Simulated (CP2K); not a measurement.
**SCl2O2 (sulfuryl chloride): PBE/cc-pVDZ**

Aim: the vertical ionisation energy of SCl2O2 (sulfuryl chloride) at PBE/cc-pVDZ, from 2 runs. 

Program for the calculation: CP2K 2026.2.

7 further runs of the same task are left out: 6 that didn't finish, 1 set aside as unsound or not needed.

**What was measured.**

From NIST CCCBDB, for the gas: dipole moment 1.81 D.

The results are compared with them further down.

### Step 1. The molecule

SCl2O2: 5 atoms, total charge 0, spin state singlet. As SMILES, `O=S(=O)(Cl)Cl`. The shape is that of a PBE0-D4/def2-TZVP optimisation.

Bond lengths: O1–S2 1.415 Å, S2–O3 1.416 Å, S2–Cl4 2.013 Å, S2–Cl5 2.013 Å. Angles: O1–S2–O3 123.0°, O1–S2–Cl4 107.8°, O1–S2–Cl5 107.8°, O3–S2–Cl4 107.8°, O3–S2–Cl5 107.8°, Cl4–S2–Cl5 100.5°.

### Step 2. A single-point energy at PBE/cc-pVDZ

molecule.xyz

```xyz
5

O      0.866100     0.300300    -1.246600
S     -0.068500     0.126800    -0.197800
O     -1.381700     0.653700    -0.241000
Cl    -0.209600    -1.845200     0.179900
Cl     0.793700     0.764400     1.505600
```

job.inp

```
&GLOBAL
 PROJECT job
 RUN_TYPE ENERGY
 PRINT_LEVEL MEDIUM
&END

&FORCE_EVAL
 METHOD QUICKSTEP
 &DFT
  BASIS_SET_FILE_NAME ./cc_pvdz.basis
  POTENTIAL_FILE_NAME POTENTIAL
  &QS
   METHOD GAPW
   EPS_DEFAULT 1.0E-10
  &END
  &MGRID
   CUTOFF 280
   REL_CUTOFF 50
   NGRIDS 4
  &END
  &POISSON
   PERIODIC NONE
   POISSON_SOLVER MULTIPOLE
  &END
  ! self-consistent field
  &SCF
   SCF_GUESS ATOMIC
   EPS_SCF 1.0E-06
   MAX_SCF 40
   &OT
    MINIMIZER DIIS
    PRECONDITIONER FULL_ALL
   &END
   &OUTER_SCF
    EPS_SCF 1.0E-06
    MAX_SCF 5
   &END
  &END
  &XC
   &XC_FUNCTIONAL
    &GGA_X_PBE
    &END
    &GGA_C_PBE
    &END
   &END
  &END
  &PRINT
   &MOMENTS
    PERIODIC F
    REFERENCE COM
    MAX_MOMENT 1
   &END
   &MO_CUBES
    NLUMO 3
    NHOMO -1
    WRITE_CUBE F
   &END
   &LOWDIN ON
   &END
   &HIRSHFELD OFF
   &END
   &MO_MOLDEN ON
    NDIGITS 8
    NLUMO 3
   &END
  &END
 &END
 ! atoms, cell and kinds
 &SUBSYS
  ! vacuum box
  &CELL
   ABC 9.2 9.6 9.8
   PERIODIC NONE
  &END
  &TOPOLOGY
   COORD_FILE_NAME molecule.xyz
   COORD_FILE_FORMAT XYZ
   &CENTER_COORDINATES
   &END
  &END
  &KIND O
   BASIS_SET cc-pVDZ
   POTENTIAL ALL
   LEBEDEV_GRID 194
   RADIAL_GRID 100
  &END
  &KIND S
   BASIS_SET cc-pVDZ
   POTENTIAL ALL
   LEBEDEV_GRID 194
   RADIAL_GRID 100
  &END
  &KIND Cl
   BASIS_SET cc-pVDZ
   POTENTIAL ALL
   LEBEDEV_GRID 194
   RADIAL_GRID 100
  &END
 &END
&END
```

Launch:

```sh
OMP_NUM_THREADS=1 cp2k.psmp job.inp > job.out
```

The log of the run:

```text
CP2K| version string:                                       CP2K version 2026.2
[...]
 GLOBAL| Method name                                                        CP2K
[...]
 GLOBAL| Run type                                                         ENERGY
[...]
 DFT| Spin restricted Kohn-Sham (RKS) calculation                            RKS
 DFT| Multiplicity                                                             1
[...]
 DFT| Charge                                                                   0
[...]
 FUNCTIONAL| GGA_X_PBE:
[...]
 FUNCTIONAL| GGA_C_PBE:
[...]
 QS| Method:                                                                GAPW
[...]
 QS| Density cutoff [a.u.]:                                                140.0
[...]
 QS| Relative density cutoff [a.u.]:                                        25.0
[...]
                             - Atoms:                                          5
[...]
                             - Spherical basis functions:                     82
[...]
 Number of electrons:                                                         66
[...]
     1 OT DIIS     0.15E+00    0.9     0.57024670     -1381.9638682517 -1.38E+03
[...]
    20 OT DIIS     0.15E+00    0.9     0.00000063     -1468.2874149531 -8.69E-10
  *** SCF run converged in    20 steps ***
[...]
  Overlap energy of the core charge distribution:               0.00000393703973
  Self energy of the core charge distribution:               -715.44858537799564
  Core Hamiltonian energy:                                   -771.85442869719986
  Hartree energy:                                             118.69272637934125
  Exchange-correlation energy:                                -20.20019752058225
[...]
                     Mulliken Population Analysis
 #  Atom  Element  Kind  Atomic population                           Net charge
       1     O        1          8.269143                             -0.269143
       2     S        2         15.345342                              0.654658
       3     O        1          8.268666                             -0.268666
       4     Cl       3         17.057910                             -0.057910
       5     Cl       3         17.058938                             -0.058938
 # Total charge                             66.000000                 -0.000000
[...]
  Dipole moment [Debye]
    X=  0.3255392E+00 Y= -0.6254897E+00 Z=  0.9514986E+00  Total=      1.1842984
[...]
 HOMO - LUMO gap [eV] :    4.317331
 ENERGY| Total FORCE_EVAL ( QS ) energy [hartree]          -1468.287414953099415
[...]
```

It took 55 s on 1 thread of Arm Neoverse V1, shared host; peak memory 0.5 GiB.

### Step 3. The doublet cation at the same level

molecule.xyz is that of step 2.

run.inp

```
&GLOBAL
 PROJECT_NAME run
 RUN_TYPE ENERGY
 PRINT_LEVEL MEDIUM
&END GLOBAL

&FORCE_EVAL
 METHOD QUICKSTEP
 &DFT
  BASIS_SET_FILE_NAME ./cc_pvdz.basis
  POTENTIAL_FILE_NAME POTENTIAL
  CHARGE 1
  MULTIPLICITY 2
  UNRESTRICTED_KOHN_SHAM T
  ! Quickstep
  &QS
   METHOD GAPW
   EPS_DEFAULT 1.0E-10
  &END QS
  ! real-space grids
  &MGRID
   CUTOFF 280
   REL_CUTOFF 50
   NGRIDS 4
  &END MGRID
  &POISSON
   PERIODIC NONE
   POISSON_SOLVER MULTIPOLE
  &END POISSON
  &SCF
   SCF_GUESS ATOMIC
   EPS_SCF 1.0E-06
   MAX_SCF 30
   &OT
    MINIMIZER DIIS
    PRECONDITIONER FULL_ALL
   &END OT
   &OUTER_SCF
    EPS_SCF 1.0E-06
    MAX_SCF 5
   &END OUTER_SCF
  &END SCF
  ! exchange and correlation
  &XC
   &XC_FUNCTIONAL
    &GGA_X_PBE
    &END GGA_X_PBE
    &GGA_C_PBE
    &END GGA_C_PBE
   &END XC_FUNCTIONAL
  &END XC
  ! extra output
  &PRINT
   &MOMENTS
    PERIODIC F
    REFERENCE COM
    MAX_MOMENT 1
   &END MOMENTS
   &MO_CUBES
    NLUMO 3
    NHOMO -1
    WRITE_CUBE F
   &END MO_CUBES
   &LOWDIN ON
   &END LOWDIN
   &HIRSHFELD OFF
   &END HIRSHFELD
   &MO_MOLDEN ON
    NDIGITS 8
    NLUMO 3
   &END MO_MOLDEN
  &END PRINT
 &END DFT
 ! structure
 &SUBSYS
  &CELL
   ABC 9.2 9.6 9.8
   PERIODIC NONE
  &END CELL
  &TOPOLOGY
   COORD_FILE_NAME molecule.xyz
   COORD_FILE_FORMAT XYZ
   &CENTER_COORDINATES
   &END CENTER_COORDINATES
  &END TOPOLOGY
  &KIND O
   BASIS_SET cc-pVDZ
   POTENTIAL ALL
   LEBEDEV_GRID 194
   RADIAL_GRID 100
  &END KIND
  &KIND S
   BASIS_SET cc-pVDZ
   POTENTIAL ALL
   LEBEDEV_GRID 194
   RADIAL_GRID 100
  &END KIND
  &KIND Cl
   BASIS_SET cc-pVDZ
   POTENTIAL ALL
   LEBEDEV_GRID 194
   RADIAL_GRID 100
  &END KIND
 &END SUBSYS
&END FORCE_EVAL
```

Launch:

```sh
OMP_NUM_THREADS=1 cp2k.psmp run.inp > run.out
```

The log of the run:

```text
CP2K| version string:                                       CP2K version 2026.2
[...]
 GLOBAL| Method name                                                        CP2K
[...]
 GLOBAL| Run type                                                         ENERGY
[...]
 DFT| Spin unrestricted (spin-polarized) Kohn-Sham calculation               UKS
 DFT| Multiplicity                                                             2
[...]
 DFT| Charge                                                                   1
[...]
 FUNCTIONAL| GGA_X_PBE:
[...]
 FUNCTIONAL| GGA_C_PBE:
[...]
 QS| Method:                                                                GAPW
[...]
 QS| Density cutoff [a.u.]:                                                140.0
[...]
 QS| Relative density cutoff [a.u.]:                                        25.0
[...]
                             - Atoms:                                          5
[...]
                             - Spherical basis functions:                     82
[...]
 Number of electrons:                                                         33
[...]
     1 OT DIIS     0.15E+00    1.6     0.29161388     -1378.2779413683 -1.38E+03
[...]
    20 OT DIIS     0.15E+00    1.6     0.00000063     -1467.8722552710 -4.94E-06
  *** SCF run converged in    20 steps ***
[...]
  Overlap energy of the core charge distribution:               0.00000393703973
  Self energy of the core charge distribution:               -715.44858537799564
  Core Hamiltonian energy:                                   -772.29183420342156
  Hartree energy:                                             119.11937387518634
  Exchange-correlation energy:                                -19.80512488560483
[...]
                     Mulliken Population Analysis
 #  Atom  Element  Kind  Atomic population (alpha,beta) Net charge  Spin moment
       1     O        1         4.188300     3.893809    -0.082110     0.294491
       2     S        2         7.628480     7.701324     0.670196    -0.072844
       3     O        1         4.188591     3.893363    -0.081954     0.295229
       4     Cl       3         8.497806     8.254171     0.248023     0.243636
       5     Cl       3         8.496822     8.257334     0.245844     0.239489
 # Total charge and spin       33.000000    32.000000     1.000000     1.000000
[...]
  Dipole moment [Debye]
    X=  0.3262579E+00 Y= -0.6437176E+00 Z=  0.9644664E+00  Total=      1.2045796
[...]
 HOMO - LUMO gap [eV] :    0.031712
 ENERGY| Total FORCE_EVAL ( QS ) energy [hartree]          -1467.872255271009635
[...]
```

Run time: 2.3 min. Hardware: 1 thread of Arm Neoverse V1, shared host; peak memory 0.61 GiB.

### Step 4. What came out

At PBE/cc-pVDZ:

| quantity | value |
| --- | --- |
| singlet SCl2O2: total energy | -1468.28741 Eh |
| singlet SCl2O2: dipole moment | 1.18 D |
| singlet SCl2O2: HOMO energy | -8.00 eV |
| singlet SCl2O2: LUMO energy | -3.68 eV |
| singlet SCl2O2: HOMO–LUMO gap | 4.32 eV |
| doublet cation: total energy | -1467.87226 Eh |
| doublet cation: HOMO energy (highest over α and β) | -14.62 eV |
| doublet cation: LUMO energy (lowest over α and β) | -14.59 eV |
| doublet cation: ⟨S²⟩ | 0.753 |
| vertical ionisation energy (to the doublet cation) | 11.297 eV |

In words: Removing an electron at fixed nuclei costs 11.30 eV (261 kcal/mol). −ε(HOMO) before ionisation, 8.00 eV, is 3.30 eV below this ionisation energy. At PBE/cc-pVDZ: Experiment gives 1.81 D for the dipole moment (NIST CCCBDB), so the computed value is 0.63 D (35 %) too low.
